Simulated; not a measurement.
# C3H9N: one molecule under many settings, part 2 of 2

Gaussian basis; the settings change from run to run. The steps go on from the part before.

### Step 7. rPW86-PBE/ANO-RCC-VTZP

Set apart from the defaults: unrestricted orbitals, a point charge of 2.00 e beside it, relativity set to scalar.

The input, in.yaml:

```yaml
crystal:
  periodic: [false, false, false]
  atoms:
    - {symbol: C, position_ang: [-0.808969, 0.917396, -0.657489]}
    - {symbol: C, position_ang: [-0.090518, -0.317159, -0.145730]}
    - {symbol: C, position_ang: [1.385754, -0.046452, 0.076831]}
    - {symbol: N, position_ang: [-0.691451, -0.720908, 1.120379]}
    - {symbol: H, position_ang: [-1.872138, 0.717092, -0.818866]}
    - {symbol: H, position_ang: [-0.724823, 1.729177, 0.069537]}
    - {symbol: H, position_ang: [-0.384683, 1.251255, -1.607130]}
    - {symbol: H, position_ang: [-0.177510, -1.102385, -0.916393]}
    - {symbol: H, position_ang: [1.871403, 0.260672, -0.852211]}
    - {symbol: H, position_ang: [1.900177, -0.939619, 0.443046]}
    - {symbol: H, position_ang: [1.514498, 0.745571, 0.818963]}
    - {symbol: H, position_ang: [-1.673904, -0.934124, 0.995968]}
    - {symbol: H, position_ang: [-0.247826, -1.560517, 1.473095]}
basis:
  gaussian: {orbitals: ANO-RCC-VTZP, point_charges: [{charge: 2.00, position_ang: [6.435, -0.960, 0.461]}]}
magnetization: {spin_polarized: true, initial_magnetization: 0}
hamiltonian: {xc: {name: rPW86-PBE}, pseudopotentials: {relativity: scalar}}
output: {forces: true}
```

Run with:

```
> dft run in.yaml --threads 2 --pin off --events-out ev --progress --plain --max-ram 32768MiB --backend cpu
```

The program printed, cut to the lines that bear on the results:

```text
Functional definition: rPW86-PBE
  name "rPW86-PBE"
  cite "Murray, Lee & Langreth, J. Chem. Theory Comput. 5, 2754 (2009) doi:10.1021/ct900365q"
  cite "Perdew, Burke & Ernzerhof, Phys. Rev. Lett. 77, 3865 (1996) doi:10.1103/PhysRevLett.77.3865"
  parent pbe
[...]
1405 factors; their error is unknown
[...]
mean field -4763.27088574 eV, -175.0469763899 hartree, gradient 1.0e-5 eV, S^2 0.000000; 1 other end points of the search recorded, 0 dependent functions left out
[...]
reference -4763.27104565 eV, -175.0469822664 hartree; 17, 17 occupied and 229, 229 virtual orbitals, 1405 factors
Total energy: -4763.27104565 eV, -175.0469822664 hartree
Relativity: scalar
Atom 0 at    -0.808969     0.917396    -0.657489 Å, force    -0.044543     0.283082    -0.134699 eV/Å
Atom 1 at    -0.090518    -0.317159    -0.145730 Å, force    -0.320948    -0.271377    -0.323069 eV/Å
[...]
Atom 3 at    -0.691451    -0.720908     1.120379 Å, force     0.145092     0.057760     0.329831 eV/Å
Atom 4 at    -1.872138     0.717092    -0.818866 Å, force    -0.010800    -0.015737    -0.004909 eV/Å
Atom 5 at    -0.724823     1.729177     0.069537 Å, force    -0.033181     0.078831     0.045878 eV/Å
Atom 6 at    -0.384683     1.251255    -1.607130 Å, force    -0.011322     0.047081    -0.101362 eV/Å
Atom 7 at    -0.177510    -1.102385    -0.916393 Å, force     0.056910    -0.059138    -0.084827 eV/Å
Atom 8 at     1.871403     0.260672    -0.852211 Å, force     0.027101     0.087032    -0.207416 eV/Å
Atom 9 at     1.900177    -0.939619     0.443046 Å, force     0.098883    -0.328591     0.149261 eV/Å
Atom 10 at     1.514498     0.745571     0.818963 Å, force    -0.001926     0.111756     0.112307 eV/Å
Atom 11 at    -1.673904    -0.934124     0.995968 Å, force    -0.239802    -0.007605     0.048329 eV/Å
Atom 12 at    -0.247826    -1.560517     1.473095 Å, force    -0.009794    -0.270534     0.133919 eV/Å
Dipole moment:    -0.460093    -0.125532    -0.182246 e Å
```

Wall time 28 s (2 threads of AMD EPYC 7R13, shared host); peak memory 0.62 GiB.

Largest force 0.549 eV/Å, dipole 2.45 D, ⟨S²⟩ 0.000.

### Step 8. MP2/def2-TZVP

Set apart from the defaults: coordinates scaled by 0.96, correlated electrons set to all.

The input, in.yaml:

```yaml
crystal:
  periodic: [false, false, false]
  atoms:
    - {symbol: C, position_ang: [-0.776611, 0.880701, -0.631189]}
    - {symbol: C, position_ang: [-0.086897, -0.304473, -0.139901]}
    - {symbol: C, position_ang: [1.330323, -0.044594, 0.073758]}
    - {symbol: N, position_ang: [-0.663793, -0.692072, 1.075564]}
    - {symbol: H, position_ang: [-1.797252, 0.688408, -0.786111]}
    - {symbol: H, position_ang: [-0.695830, 1.660010, 0.066755]}
    - {symbol: H, position_ang: [-0.369296, 1.201205, -1.542845]}
    - {symbol: H, position_ang: [-0.170409, -1.058290, -0.879738]}
    - {symbol: H, position_ang: [1.796547, 0.250245, -0.818122]}
    - {symbol: H, position_ang: [1.824170, -0.902034, 0.425325]}
    - {symbol: H, position_ang: [1.453918, 0.715748, 0.786204]}
    - {symbol: H, position_ang: [-1.606948, -0.896759, 0.956129]}
    - {symbol: H, position_ang: [-0.237913, -1.498096, 1.414171]}
basis:
  gaussian: {orbitals: def2-TZVP}
hamiltonian: {xc: {name: HF}}
correlation: {method: mp2, electrons: all}
```

Launched as before.

The program printed:

```text
Functional definition: HF
  name "HF"
  cite "Fock, Z. Phys. 61, 126 (1930) doi:10.1007/BF01340294"
  parent pbe
  exchange = exact_x
  correlation = 0
1238 factors; integrals over basis functions are off by at most 1.1e-3 eV
mean field evaluation 1: about -4712.0490 eV, gradient 4.4e1 eV
mean field evaluation 2: about -4712.2147 eV, gradient 4.4e1 eV
mean field evaluation 4: about -4716.7864 eV, gradient 4.1e0 eV
mean field evaluation 8: about -4716.8414 eV, gradient 2.0e-1 eV
mean field -4716.84162382 eV, -173.3407324851 hartree, gradient 2.2e-6 eV, S^2 0.000000; 0 other end points of the search recorded, 0 dependent functions left out
reference -4716.84162382 eV, -173.3407324851 hartree; 17, 17 occupied and 161, 161 virtual orbitals, 1238 factors
second order -21.71028730 eV of doubles, -0.00000000 eV of singles
Total energy: -4738.55191112 eV, -174.1385708277 hartree
```

Run time: 3 s. Hardware: 2 threads of AMD EPYC 7R13, shared host.

### Step 9. revPBE/aug-cc-pVTZ

This run has D4 dispersion.

The input, in.yaml:

```yaml
crystal:
  periodic: [false, false, false]
  atoms:
    - {symbol: C, position_ang: [-0.808969, 0.917396, -0.657489]}
    - {symbol: C, position_ang: [-0.090518, -0.317159, -0.145730]}
    - {symbol: C, position_ang: [1.385754, -0.046452, 0.076831]}
    - {symbol: N, position_ang: [-0.691451, -0.720908, 1.120379]}
    - {symbol: H, position_ang: [-1.872138, 0.717092, -0.818866]}
    - {symbol: H, position_ang: [-0.724823, 1.729177, 0.069537]}
    - {symbol: H, position_ang: [-0.384683, 1.251255, -1.607130]}
    - {symbol: H, position_ang: [-0.177510, -1.102385, -0.916393]}
    - {symbol: H, position_ang: [1.871403, 0.260672, -0.852211]}
    - {symbol: H, position_ang: [1.900177, -0.939619, 0.443046]}
    - {symbol: H, position_ang: [1.514498, 0.745571, 0.818963]}
    - {symbol: H, position_ang: [-1.673904, -0.934124, 0.995968]}
    - {symbol: H, position_ang: [-0.247826, -1.560517, 1.473095]}
basis:
  gaussian: {orbitals: aug-cc-pVTZ}
hamiltonian: {xc: {name: revPBE}, dispersion: d4}
output: {forces: true}
```

Run with:

```
> dft run in.yaml --threads 2 --pin off --events-out ev --progress --plain --max-ram 32768MiB --backend cuda --devices 0, --max-vram 18GiB
```

The program printed, cut to the lines that bear on the results:

```text
Functional definition: revPBE
  name "revPBE"
  cite "Zhang & Yang, Phys. Rev. Lett. 80, 890 (1998) doi:10.1103/PhysRevLett.80.890"
  cite "Perdew, Burke & Ernzerhof, Phys. Rev. Lett. 77, 3865 (1996) doi:10.1103/PhysRevLett.77.3865"
[...]
1372 factors; their error is unknown
[...]
mean field -4748.32863799 eV, -174.4978589132 hartree, gradient 4.7e-5 eV, S^2 0.000000; 0 other end points of the search recorded, 0 dependent functions left out
[...]
reference -4748.32872264 eV, -174.4978620243 hartree; 17, 17 occupied and 374, 374 virtual orbitals, 1372 factors
Total energy: -4749.08697643 eV, -174.5257273369 hartree
Atom 0 at    -0.808969     0.917396    -0.657489 Å, force    -0.079102     0.130682    -0.070025 eV/Å
Atom 1 at    -0.090518    -0.317159    -0.145730 Å, force     0.053582    -0.050254    -0.226008 eV/Å
[...]
Atom 3 at    -0.691451    -0.720908     1.120379 Å, force    -0.042071     0.206637     0.396948 eV/Å
Atom 4 at    -1.872138     0.717092    -0.818866 Å, force    -0.228296    -0.036576    -0.035343 eV/Å
Atom 5 at    -0.724823     1.729177     0.069537 Å, force     0.014644     0.175864     0.145378 eV/Å
Atom 6 at    -0.384683     1.251255    -1.607130 Å, force     0.088317     0.069354    -0.195628 eV/Å
Atom 7 at    -0.177510    -1.102385    -0.916393 Å, force    -0.011055    -0.166600    -0.185748 eV/Å
Atom 8 at     1.871403     0.260672    -0.852211 Å, force     0.099984     0.064250    -0.191717 eV/Å
Atom 9 at     1.900177    -0.939619     0.443046 Å, force     0.115130    -0.187399     0.079570 eV/Å
Atom 10 at     1.514498     0.745571     0.818963 Å, force     0.036075     0.166464     0.152529 eV/Å
Atom 11 at    -1.673904    -0.934124     0.995968 Å, force    -0.346308    -0.092490    -0.021119 eV/Å
Atom 12 at    -0.247826    -1.560517     1.473095 Å, force     0.133092    -0.302977     0.139229 eV/Å
Dipole moment:    -0.033741    -0.196609    -0.157275 e Å
```

It took 19 s on 1 × H100 (card shared with other runs) with 2 threads of AMD EPYC 7R13, shared host; peak host memory 0.88 GiB.

Largest force 0.449 eV/Å, dipole 1.22 D.

### Step 10. wB97X-V/aug-pcseg-2

This run has the search for lower states set to full.

in.yaml: that of step 9 with these lines changed.

```diff
@@ -17,4 +17,4 @@
 basis:
-  gaussian: {orbitals: aug-cc-pVTZ}
-hamiltonian: {xc: {name: revPBE}, dispersion: d4}
-output: {forces: true}
+  gaussian: {orbitals: aug-pcseg-2}
+hamiltonian: {xc: {name: wB97X-V}}
+scf: {lower_state_search: full}
```

Launched as before.

The program printed, cut to the lines that bear on the results:

```text
Functional definition: wB97X-V
  name "wB97X-V"
  cite "Mardirossian & Head-Gordon, Phys. Chem. Chem. Phys. 16, 9904 (2014) doi:10.1039/C3CP54374A"
  cite "Becke, J. Chem. Phys. 107, 8554 (1997) doi:10.1063/1.475007"
  cite "Vydrov & Van Voorhis, J. Chem. Phys. 133, 244103 (2010) doi:10.1063/1.3521275"
[...]
      + integral(e_c_pw_opposite_spin*poly(b97_u_opposite, cos0, cos1)) + vv10(b, c)
1349 factors; their error is unknown
689 factors; integrals over basis functions are off by at most 2.7e-5 eV
[...]
mean field -4748.57440792 eV, -174.5068907917 hartree, gradient 2.7e-5 eV, S^2 0.000000; 0 other end points of the search recorded, 0 dependent functions left out
reference -4748.57440475 eV, -174.5068906753 hartree; 17, 17 occupied and 374, 374 virtual orbitals, 1349 factors
Total energy: -4748.57440475 eV, -174.5068906753 hartree
```

Wall time 20 s (1 × H100 (card shared with other runs) with 2 threads of AMD EPYC 7R13, shared host); peak host memory 0.95 GiB.

### Step 11. The runs in one table

| level | charge | multiplicity | geometry | functions | energy (eV) | time |
| --- | --- | --- | --- | --- | --- | --- |
| SPW92/x2c-TZVPPall | 0 | 1 | relaxed | 250 | -4708.406 | 3.8 s |
| wB97/cc-pVDZ | 0 | 3 | relaxed | 101 | -4740.171 | 9 s |
| B2GP-PLYP/def2-mTZVPP | 0 | 3 | relaxed | 126 | -4735.799 | 16 s |
| B97/aug-cc-pVTZ | 1 | 2 | relaxed | 391 | -4739.060 | 20 s |
| CAM-B3LYP/def2-TZVPD | -1 | 2 | relaxed | 229 | -4746.028 | 24 s |
| rPW86-PBE/ANO-RCC-VTZP | 0 | 1 | relaxed, point charge | 246 | -4763.271 | 28 s |
| MP2/def2-TZVP | 0 | 1 | scaled | 178 | -4738.552 | 3 s |
| revPBE/aug-cc-pVTZ | 0 | 1 | relaxed | 391 | -4749.087 | 19 s |
| wB97X-V/aug-pcseg-2 | 0 | 1 | relaxed | 391 | -4748.574 | 20 s |

### Step 12. What came out

This closing draws on all 2 parts.

```
                                         quantity                         value
                                             runs                             9
                                         quickest            MP2/def2-TZVP, 3 s
                                          slowest  rPW86-PBE/ANO-RCC-VTZP, 28 s
spread of total energies, same state and geometry                       40.7 eV
                  dipole, same state and geometry                1.22 to 1.25 D
```

In words: rPW86-PBE/ANO-RCC-VTZP took 9 times as long as MP2/def2-TZVP. The jobs differ in tasks and options as well as level. The totals spread over 41 eV; they can't be compared across methods or bases. At the PBE0-D4/def2-TZVP geometry and in the same state, runs without warnings or point charges leave forces up to 0.72 eV/Å (SPW92/x2c-TZVPPall).
